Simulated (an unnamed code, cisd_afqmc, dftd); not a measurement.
Reaction: C2H6S (ethanethiol, SMILES CCS) → C2H5 (SMILES [CH2]C, doublet) + HS (SMILES [SH], doublet) (the C-S bond breaks)
Each species at its own B3LYP-D3(BJ)/def2-TZVP minimum (unnamed code), one conformer.

Property: bond dissociation energy (enthalpy at 298 K, B3LYP-D3(BJ) rigid-rotor harmonic-oscillator terms), in kJ/mol. Radicals and triplets start from unrestricted determinants; spin-orbit coupling is neglected. Cores are frozen in correlated methods. Rows without X2C or -DK are non-relativistic. AFQMC/CISD: phaseless, guided by CISD from CCSD amplitudes; bars are statistical, one sigma. Outlying blocks are dropped, and bars are widened where a walk drifts. Over all cases where full CI ran beside it in this data, AFQMC minus full CI had a median of +0.1 mEh and passed +0.4 mEh in a tenth of the cases. CBS(X,Y): correlation extrapolated as X^-3, Hartree-Fock from the larger set. A bracket is a step between two methods taken in the basis named. The functionals are non-relativistic, so their misses hold any scalar relativity. 'core' is core correlation in cc-pwCVTZ (1s frozen past Ne), 'X2C' scalar relativity in cc-pVTZ-DK, both at CCSD(T).

From measured enthalpies of formation at 298 K: 74.2 kcal/mol (G2/97 table in ASE (Curtiss et al.)). The calculations leave out spin-orbit terms.

```
level                                                                                               program  bond dissociation energy (kJ/mol)  error against that value
--------------------------------------------------------------------------------------  -------------------  ---------------------------------  ------------------------
PBE-D4/def2-TZVPD                                                                           unnamed + dftd4                              311.2                       0.7
B3LYP-D4/def2-TZVPD                                                                         unnamed + dftd4                              288.9                     -21.6
r2SCANh/def2-TZVPD                                                                                  unnamed                              281.8                     -28.7
wB97X-V/def2-TZVPD                                                                                  unnamed                              309.9                      -0.6
AFQMC/CISD/cc-pV(D+d)Z                                                                           cisd_afqmc                        284.6 ± 1.3                     -25.9
CCSD(T)/CBS(cc-pV(T+d)Z,cc-pV(Q+d)Z) + [AFQMC/CISD - CCSD(T)]/cc-pV(D+d)Z + core + X2C  unnamed + cisd_afqmc                        313.2 ± 1.3                       2.7
CCSD(T)/CBS(cc-pV(T+d)Z,cc-pV(Q+d)Z) + [CCSDT(Q) - CCSD(T)]/cc-pV(D+d)Z + core + X2C                unnamed                              312.1                       1.6
```
